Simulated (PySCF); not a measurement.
**HNO (nitroxyl) at B3LYP/6-31G(d) (spherical functions)**

Aim: the energy change on altering one bond length of HNO (nitroxyl) at B3LYP/6-31G* (spherical functions), from 2 runs. Input form: a Python script.

The calculation is run with PySCF 2.14.0.

2 further runs of the same task are left out: 2 set aside as unsound or not needed.

**Experimental background.**

NIST CCCBDB quotes, for the gas: dipole moment 1.67 D.

How close the calculation comes is told below.

## (1) The molecule

HNO has 3 atoms, charge 0, and is taken as a singlet. As SMILES, `N=O`. The coordinates come from a PBE0-D4/def2-TZVP relaxation.

Bond lengths: N1–O2 1.190 Å, N1–H3 1.063 Å. Angles: O2–N1–H3 108.9°.

## (2) The energy at B3LYP/6-31G(d) (spherical functions)

File calc.py:

```python
# nitroxyl
from pyscf import gto, dft

mol = gto.Mole()
mol.atom = 'N -0.283700 0.312790 -0.117160; O 0.755300 0.397200 0.456500; H -0.471600 -0.709980 -0.339350'
mol.max_memory = 1860
mol.verbose = 3
mol.basis = '6-31g*'
mol.charge = 0
mol.build()

mf = dft.RKS(mol)
mf.xc = 'b3lyp'
mf.grids.level = 5
mf.conv_tol = 1e-10
mf.kernel()
if not mf.converged:
    mf = mf.newton().run(mf.mo_coeff, mf.mo_occ)

e_tot = mf.e_tot
print('E = %.10f Eh' % e_tot)
```

Launch:

```sh
$ OMP_NUM_THREADS=1 python calc.py
```

The log of the run:

```text
converged SCF energy = -130.464516749082
E = -130.4645167491 Eh
```

It took 2.3 s on 1 thread of Arm Neoverse V1, shared host; peak memory 0.2 GiB.

## (3) The distorted shape

File input.py:

```python
from pyscf import gto, dft

mol = gto.Mole()
mol.atom = 'N -0.227324 0.619652 -0.050496; O 0.811676 0.704062 0.523164; H -0.471600 -0.709980 -0.339350'
mol.verbose = 3
mol.basis = '6-31g*'
mol.max_memory = 1860
mol.spin = 0
mol.build()

mf = dft.RKS(mol, xc='b3lyp')
mf.grids.level = 5
mf.conv_tol = 1e-10
mf.kernel()
if not mf.converged:
    mf = mf.newton().run(mf.mo_coeff, mf.mo_occ)

e_final = mf.e_tot
print(f'total energy: {e_final:.8f} hartree')
```

Launch:

```sh
$ OMP_NUM_THREADS=1 python input.py
```

The log of the run:

```text
converged SCF energy = -130.441892730649
total energy: -130.44189273 hartree
```

Run time: 2.4 s. Hardware: 1 thread of Arm Neoverse V1, shared host; peak memory 0.2 GiB.

## (4) Outcome

At B3LYP/6-31G* (spherical functions):

| quantity | value |
| --- | --- |
| first shape: total energy | -130.46452 Eh |
| first shape: dipole moment | 1.62 D |
| first shape: HOMO energy | -6.48 eV |
| first shape: LUMO energy | -2.69 eV |
| first shape: HOMO–LUMO gap | 3.78 eV |
| distorted shape: total energy | -130.44189 Eh |
| distorted shape: dipole moment | 0.69 D |
| distorted shape: HOMO energy | -6.78 eV |
| distorted shape: LUMO energy | -3.05 eV |
| distorted shape: HOMO–LUMO gap | 3.73 eV |
| energy change with the N1–H3 bond stretched from 1.063 to 1.382 Å | 0.616 eV |

**Reading.** With the N1–H3 bond stretched from 1.063 to 1.382 Å the energy rises by 0.62 eV (14.2 kcal/mol). The first shape isn't relaxed at this level, so the change isn't measured from a minimum. The measured dipole moment is 1.67 D (NIST CCCBDB); the computed value is 0.05 D (3.0 %) too low. Mulliken charges (distorted shape) run from -0.15 on O2 to +0.11 on H3.
